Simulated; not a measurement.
ZrB2 in space group P6/mmm (No. 191; Zr on 1a, B on 2d), r²SCAN in a plane-wave PAW code, all energies at zero smearing, with the estimated change up to a 700 eV cutoff added, with one set of potentials and settings (totals compare only within such a set). Cell of 3 atoms (1 Zr, 2 B): -4511.363 eV.

```csv
element,reference phase,E (eV/atom)
Zr,"P6_3/mmc, 2 atoms in the cell",-4195.0547
B,"R-3m, 12 atoms in the cell",-156.5545
```

Formation energy per atom, worked out: (-4511.363 − 1×(-4195.0547) − 2×(-156.5545))/3 = -1.066 eV/atom (-103 kJ per mol of atoms), at 0 K, without zero-point energy or fitted corrections.

Measured, for comparison: ΔH_f (eV/atom) -1.11 [room temperature; 298 K; as given in Amanda Wang, Ryan Kingsbury, Matthew McDermott et al., Scientific Reports (2021), doi:10.1038/s41598-021-94550-5] against -1.07. The calculation is for a static lattice.

The cell was relaxed with r²SCAN under the symmetry of its start. No spin polarisation was allowed. The references are the lowest solids computed at this level, not always the standard phases.

Potentials: the earlier of the program's two PAW sets. The files were generated under PBE; for other functionals the program regenerates the frozen cores, and for LDA and PBEsol the local potential too.
